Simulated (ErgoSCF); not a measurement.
# UB3LYP5/Turbomole-DZP run of PH3 (phosphine)

What is the vertical ionisation energy of PH3 (phosphine) at UB3LYP5/Turbomole-DZP? 

The calculation is run with ErgoSCF 3.8.

3 further runs of the same task are left out: 1 that didn't finish, 2 set aside as unsound or not needed.

**Measured values to compare with.**

NIST CCCBDB quotes, for the gas: dipole moment 0.58 D.

The runs below are set against these values where they give the same quantity.

### Step 1. The system as given

PH3: 4 atoms, total charge 0, spin state singlet. SMILES: `P`. Geometry: relaxed at PBE0-D4/def2-TZVP.

Bond lengths: P1–H2 1.420 Å, P1–H3 1.420 Å, P1–H4 1.420 Å. Angles: H2–P1–H3 93.1°, H2–P1–H4 93.1°, H3–P1–H4 93.1°.

### Step 2. A single-point energy at UB3LYP5/Turbomole-DZP

The input, geom.xyz:

```xyz
4
H3P
P      0.346000    -0.326500    -0.332800
H      0.630900    -0.034000     1.027000
H     -1.005500    -0.663000    -0.057200
H      0.028700     1.023500    -0.636900
```

The run is started by

```bash
ergo -m geom.xyz -e 'set_nthreads(1)' -e 'scf.force_unrestricted = 1' -e 'tmpdir = "."' -e 'scf.max_number_of_iterations = 150' -e 'XC.type = "LMG"' -e 'basis = "Turbomole-DZP"' -e 'scf.starting_guess_disturbance = 0.02' -e 'scf.output_mulliken_pop = 1' -e 'run "B3LYP"'
```

Output:

```text
[...]
INDF Weighted mixed functional:
[...]
INSC Energy   1 =       -175.54875155143
[...]
INDE PURIFICATION CONVERGED after 34 iterations
[...]
INDE PURIFICATION CONVERGED after 34 iterations
[...]
INDE PURIFICATION CONVERGED after 41 iterations
[...]
INDE E(LUMO) - E(HOMO) <=          0.32590678977 =          8.86837557890 eV
[...]
INSC Energy  13 =       -343.07666984197  ( diff     -0.000000000005059 )
[...]
RESC CONVERGED after  13 iterations.
RESC FINAL ENERGY:       -343.07666984197
RESC FINAL <S2> =          0.00000000000
[...]
INSC SCF: dipole_moment_x [atomic units] =      -0.17482988
INSC SCF: dipole_moment_y [atomic units] =       0.16502259
INSC SCF: dipole_moment_z [atomic units] =       0.16810666
[...]
```

Wall time 4.2 s (1 thread of Arm Neoverse V1, shared host); peak memory 0.26 GiB.

### Step 3. The doublet cation

The input, input.xyz:

```xyz
4

P      0.346000    -0.326500    -0.332800
H      0.630900    -0.034000     1.027000
H     -1.005500    -0.663000    -0.057200
H      0.028700     1.023500    -0.636900
```

The run is started by

```bash
ergo -m input.xyz -e 'set_nthreads(1)' -e 'scf.max_number_of_iterations = 150' -e 'basis = "Turbomole-DZP"' -e 'spin_polarization = 1' -e 'scf.starting_guess_disturbance = 0.02' -e 'charge = 1' -e 'XC.type = "LMG"' -e 'scf.output_mulliken_pop = 1' -e 'tmpdir = "."' -e 'run "B3LYP"'
```

Output:

```text
[...]
INDF Weighted mixed functional:
[...]
INSC Energy   1 =       -169.15912220308
[...]
INDE PURIFICATION CONVERGED after 34 iterations
[...]
INDE PURIFICATION CONVERGED after 54 iterations
[...]
INDE PURIFICATION CONVERGED after 45 iterations
[...]
INDE E(LUMO) - E(HOMO) <=          0.18137191708 =          4.93538131345 eV
[...]
INSC Energy  13 =       -342.69177565964  ( diff     -0.000000000004945 )
[...]
RESC CONVERGED after  13 iterations.
RESC FINAL ENERGY:       -342.69177565964
RESC FINAL <S2> =          0.75151607212
[...]
INSC SCF: dipole_moment_x [atomic units] =       0.43837662
INSC SCF: dipole_moment_y [atomic units] =      -0.41364587
INSC SCF: dipole_moment_z [atomic units] =      -0.42164865
[...]
```

Wall time 4.2 s (1 thread of Arm Neoverse V1, shared host); peak memory 0.26 GiB.

### Step 4. Summary of results

At UB3LYP5/Turbomole-DZP:

| quantity | value |
| --- | --- |
| singlet PH3: total energy | -343.07667 Eh |
| singlet PH3: dipole moment | 0.75 D |
| doublet cation: total energy | -342.69178 Eh |
| doublet cation: ⟨S²⟩ | 0.752 |
| vertical ionisation energy (to the doublet cation) | 10.474 eV |

Removing an electron at fixed nuclei costs 10.47 eV (242 kcal/mol). The measured dipole moment is 0.58 D (NIST CCCBDB); the computed value is 0.17 D (29 %) too high.
